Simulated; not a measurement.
# SiC+ (quartet): correlated methods under varied settings

Aim: run SiC+ (quartet) at one geometry under a spread of methods and options, and see what each costs and gives.

Method: the settings change from run to run; program: unnamed code, Gaussian basis.

20 further runs of the same task are left out: 9 that didn't finish, 11 set aside as unsound or not needed.

## 1. The system

The geometry is a PBE0/def2-TZVP stationary point (not a proven minimum) of the parent state, kept for this charge and spin.

2 atoms, charge 1, spin multiplicity 4.

Atoms are counted from 1 here; the program's logs count them from 0.

Bond lengths: Si1–C2 1.710 Å.

## 2. HF/6-31G

Contents of in.yaml:

```yaml
crystal:
  periodic: [false, false, false]
  atoms:
    - {symbol: Si, position_ang: [0.000000, 0.000000, 0.000000]}
    - {symbol: C, position_ang: [0.000000, 0.000000, 1.709998]}
basis:
  gaussian: {orbitals: 6-31G}
total_charge: 1
magnetization: {spin_polarized: false, initial_magnetization: 3}
hamiltonian: {xc: hf}
scf: {lower_state_search: off}
output: {orbitals: {seedname: orbitals}}
```

Command:

```sh
$ dft run in.yaml --threads 1 --pin off --events-out ev --progress --plain --max-ram 2393MiB
```

The log of the run:

```text
Functional definition: HF
  name "HF"
  cite "Fock, Z. Phys. 61, 126 (1930) doi:10.1007/BF01340294"
  parent pbe
  exchange = exact_x
  correlation = 0
these checks for a lower state are left out or cut short: stability, starts, cluster_reference, orbital_swaps, neighbouring_geometries, increment
267 factors; integrals over basis functions are off by at most 9.4e-5 eV
mean field evaluation 1: about -8875.8990 eV, gradient 1.6e1 eV
mean field evaluation 2: about -8875.9039 eV, gradient 1.5e1 eV
mean field evaluation 4: about -8877.8264 eV, gradient 3.1e0 eV
mean field evaluation 8: about -8878.5550 eV, gradient 1.5e0 eV
mean field evaluation 16: about -8878.6021 eV, gradient 1.0e-6 eV
mean field -8878.60209506 eV, -326.2826088609 hartree, gradient 1.0e-6 eV, S^2 3.750000; 0 other end points of the search recorded, 0 dependent functions left out
reference -8878.60209506 eV, -326.2826088609 hartree; 11, 8 occupied and 11, 14 virtual orbitals, 267 factors
Total energy: -8878.60209506 eV, -326.2826088609 hartree
Checks for a lower state left out: stability, starts, cluster_reference, orbital_swaps, neighbouring_geometries, increment
```

It took 0.21 s on 1 thread of Intel Xeon Platinum 8259CL at 2.50GHz, shared host.

## 3. HF/def2-SVPD

in.yaml, as its differences from that of step 2:

```diff
@@ -6,3 +6,3 @@
 basis:
-  gaussian: {orbitals: 6-31G}
+  gaussian: {orbitals: def2-SVPD}
 total_charge: 1
@@ -11,2 +11,2 @@
 scf: {lower_state_search: off}
-output: {orbitals: {seedname: orbitals}}
+output: {forces: true, orbitals: {seedname: orbitals}}
```

The command is unchanged.

The log of the run:

```text
Functional definition: HF
  name "HF"
  cite "Fock, Z. Phys. 61, 126 (1930) doi:10.1007/BF01340294"
  parent pbe
  exchange = exact_x
  correlation = 0
these checks for a lower state are left out or cut short: stability, starts, cluster_reference, orbital_swaps, neighbouring_geometries, increment
432 factors; integrals over basis functions are off by at most 5.1e-4 eV
mean field evaluation 1: about -8873.7214 eV, gradient 1.7e1 eV
mean field evaluation 2: about -8873.7279 eV, gradient 1.7e1 eV
mean field evaluation 4: about -8875.9337 eV, gradient 3.1e0 eV
mean field evaluation 8: about -8876.6955 eV, gradient 9.7e-1 eV
mean field evaluation 16: about -8876.7125 eV, gradient 1.3e-6 eV
mean field -8876.71254150 eV, -326.2131690484 hartree, gradient 1.3e-6 eV, S^2 3.750000; 0 other end points of the search recorded, 0 dependent functions left out
the calculation of the forces begins
reference -8876.71254150 eV, -326.2131690484 hartree; 11, 8 occupied and 33, 36 virtual orbitals, 432 factors
Total energy: -8876.71254150 eV, -326.2131690484 hartree
Atom 0 at     0.000000     0.000000     0.000000 Å, force     0.000000     0.000000    -2.816768 eV/Å
Atom 1 at     0.000000     0.000000     1.709998 Å, force    -0.000000     0.000000     2.816768 eV/Å
Dipole moment:    -0.000000     0.000000    -0.091447 e Å
Checks for a lower state left out: stability, starts, cluster_reference, orbital_swaps, neighbouring_geometries, increment
```

Wall time 0.42 s (1 thread of Intel Xeon Platinum 8259CL at 2.50GHz, shared host).

## 4. CISDT/6-31G

Contents of in.yaml:

```yaml
crystal:
  periodic: [false, false, false]
  atoms:
    - {symbol: Si, position_ang: [0.000000, 0.000000, 0.000000]}
    - {symbol: C, position_ang: [0.000000, 0.000000, 1.709998]}
basis:
  gaussian: {orbitals: 6-31G}
total_charge: 1
magnetization: {spin_polarized: false, initial_magnetization: 3}
correlation: {active_space: {ras: {orbitals: [2, 3, 11], electrons: 7, max_holes: 3, max_particles: 3}, fixed_orbitals: true}}
```

Same command.

The log of the run:

```text
Functional definition: HF
  name "HF"
  cite "Fock, Z. Phys. 61, 126 (1930) doi:10.1007/BF01340294"
  parent pbe
  exchange = exact_x
  correlation = 0
267 factors; integrals over basis functions are off by at most 9.4e-5 eV
mean field evaluation 1: about -8875.8990 eV, gradient 1.6e1 eV
mean field evaluation 2: about -8875.9039 eV, gradient 1.5e1 eV
mean field evaluation 4: about -8877.8264 eV, gradient 3.1e0 eV
mean field evaluation 8: about -8878.5550 eV, gradient 1.5e0 eV
mean field evaluation 16: about -8876.5278 eV, gradient 9.6e0 eV
mean field -8878.60209506 eV, -326.2826088609 hartree, gradient 1.0e-6 eV, S^2 3.750000; 1 other end points of the search recorded, 0 dependent functions left out
reference -8878.60209506 eV, -326.2826088609 hartree; 11, 8 occupied and 11, 14 virtual orbitals, 267 factors
state -8881.09701278 eV, -326.3742953957 hartree
Total energy: -8881.09701278 eV, -326.3742953957 hartree
```

Wall time 2.2 s (1 thread of Intel Xeon Platinum 8259CL at 2.50GHz, shared host).

From the report: 14,177 determinants.

## 5. CASSCF(5,4)/def2-mTZVP

Contents of in.yaml:

```yaml
crystal:
  periodic: [false, false, false]
  atoms:
    - {symbol: Si, position_ang: [0.000000, 0.000000, 0.000000]}
    - {symbol: C, position_ang: [0.000000, 0.000000, 1.709998]}
basis:
  gaussian: {orbitals: def2-mTZVP}
total_charge: 1
magnetization: {spin_polarized: false, initial_magnetization: 3}
correlation: {active_space: {window: {electrons: 5, orbitals: 4}}}
output: {forces: true}
```

Launched as before.

The log of the run:

```text
Functional definition: HF
  name "HF"
  cite "Fock, Z. Phys. 61, 126 (1930) doi:10.1007/BF01340294"
  parent pbe
  exchange = exact_x
  correlation = 0
354 factors; integrals over basis functions are off by at most 1.5e-3 eV
mean field evaluation 1: about -8877.1909 eV, gradient 2.0e1 eV
mean field evaluation 2: about -8877.1979 eV, gradient 2.0e1 eV
mean field evaluation 4: about -8879.5652 eV, gradient 3.3e0 eV
mean field evaluation 8: about -8880.3635 eV, gradient 1.0e0 eV
mean field evaluation 16: about -8880.3795 eV, gradient 2.8e-6 eV
mean field -8880.37945693 eV, -326.3479257046 hartree, gradient 2.8e-6 eV, S^2 3.750000; 1 other end points of the search recorded, 0 dependent functions left out
reference -8880.37945693 eV, -326.3479257046 hartree; 11, 8 occupied and 30, 33 virtual orbitals, 354 factors
state -8880.37945693 eV, -326.3479257046 hartree
the calculation of the forces begins
Total energy: -8880.37945693 eV, -326.3479257046 hartree
Atom 0 at     0.000000     0.000000     0.000000 Å, force    -0.000000    -0.000000    -2.423732 eV/Å
Atom 1 at     0.000000     0.000000     1.709998 Å, force     0.000000     0.000000     2.423732 eV/Å
Dipole moment:     0.000000     0.000000    -0.142528 e Å
```

It took 1.2 s on 1 thread of Intel Xeon Platinum 8259CL at 2.50GHz, shared host.

From the report: 4 determinants; active occupations 2.00, 1.00, 1.00, 1.00. With so small a space the active step adds no correlation: the energy is the mean field's.

## 6. BCCD(T)/6-31G

Contents of in.yaml:

```yaml
crystal:
  periodic: [false, false, false]
  atoms:
    - {symbol: Si, position_ang: [0.000000, 0.000000, 0.000000]}
    - {symbol: C, position_ang: [0.000000, 0.000000, 1.709998]}
basis:
  gaussian: {orbitals: 6-31G}
total_charge: 1
magnetization: {spin_polarized: false, initial_magnetization: 3}
hamiltonian: {xc: {name: B3LYP}, pseudopotentials: {relativity: none}}
correlation: {method: bccd_t, electrons: outside_noble_gas}
scf: {lower_state_search: light}
output: {forces: true}
```

Same command.

The log of the run:

```text
Functional definition: B3LYP
  name "B3LYP"
  cite "Stephens, Devlin, Chabalowski & Frisch, J. Phys. Chem. 98, 11623 (1994) doi:10.1021/j100096a001"
  cite "Becke, Phys. Rev. A 38, 3098 (1988) doi:10.1103/PhysRevA.38.3098"
  cite "Lee, Yang & Parr, Phys. Rev. B 37, 785 (1988) doi:10.1103/PhysRevB.37.785"
  cite "Vosko, Wilk & Nusair, Can. J. Phys. 58, 1200 (1980) doi:10.1139/p80-159"
  parameter a0 = 0.2
  parameter ax = 0.72
  parameter ac = 0.81
  exchange = (1 - a0 - ax)*slater_x + ax*b88_x + a0*exact_x
  correlation = (1 - ac)*vwn_rpa_c + ac*lyp_c
267 factors; integrals over basis functions are off by at most 9.4e-5 eV
mean field evaluation 1: about -8889.1035 eV, gradient 4.0e1 eV
mean field evaluation 2: about -8889.1024 eV, gradient 4.0e1 eV
mean field evaluation 4: about -8896.9745 eV, gradient 1.2e1 eV
mean field evaluation 8: about -8898.3178 eV, gradient 2.7e-1 eV
mean field evaluation 16: about -8898.3183 eV, gradient 9.9e-6 eV
mean field evaluation 32: about -8891.3092 eV, gradient 3.3e1 eV
mean field -8898.31832523 eV, -327.0071669554 hartree, gradient 9.9e-6 eV, S^2 3.750000; 1 other end points of the search recorded, 0 dependent functions left out
mean field evaluation 64: about -8878.6333 eV, gradient 1.3e-3 eV
6 core orbitals not correlated: weight in the atoms' cores, before any rotation towards them, 1.000 or more for the frozen orbitals, at most 0.000 for the correlated occupied ones
reference -8877.98812724 eV, -326.2600459595 hartree; 5, 2 occupied and 11, 14 virtual orbitals, 267 factors
second order -2.27564762 eV of doubles, -0.24692467 eV of singles
cycle   1  -2.76526102 eV  change   -2.4e-1 eV  update   7.0e-2
cycle   2  -2.94420611 eV  change   -1.8e-1 eV  update   2.9e-2
cycle   3  -2.98471764 eV  change   -4.1e-2 eV  update   1.1e-2
cycle   4  -2.98631740 eV  change   -1.6e-3 eV  update   4.0e-3
cycle   5  -2.98700212 eV  change   -6.8e-4 eV  update   1.4e-3
cycle   6  -2.98683524 eV  change    1.7e-4 eV  update   6.7e-4
cycle   7  -2.98698761 eV  change   -1.5e-4 eV  update   4.4e-4
cycle   8  -2.98721403 eV  change   -2.3e-4 eV  update   2.7e-4
cycle   9  -2.98727196 eV  change   -5.8e-5 eV  update   8.6e-5
cycle  10  -2.98728773 eV  change   -1.6e-5 eV  update   2.3e-5
cycle  11  -2.98728673 eV  change    1.0e-6 eV  update   7.5e-6
cycle  12  -2.98728582 eV  change    9.1e-7 eV  update   2.5e-6
cycle  13  -2.98728369 eV  change    2.1e-6 eV  update   1.0e-6
perturbative correction -0.08702606 eV, -0.0031981488 hartree
the calculation of the forces begins
Total energy: -8881.06243699 eV, -326.3730247592 hartree
Atom 0 at     0.000000     0.000000     0.000000 Å, force     0.000000    -0.000000    -5.396422 eV/Å
Atom 1 at     0.000000     0.000000     1.709998 Å, force    -0.000000     0.000000     5.396421 eV/Å
Dipole moment:     0.000000    -0.000000    -0.194985 e Å
```

It took 2.5 s on 1 thread of Intel Xeon Platinum 8259CL at 2.50GHz, shared host.

From the report: correlation -3.0743 eV; largest double amplitude 0.10.

(Part 1 of 2 ends here.)
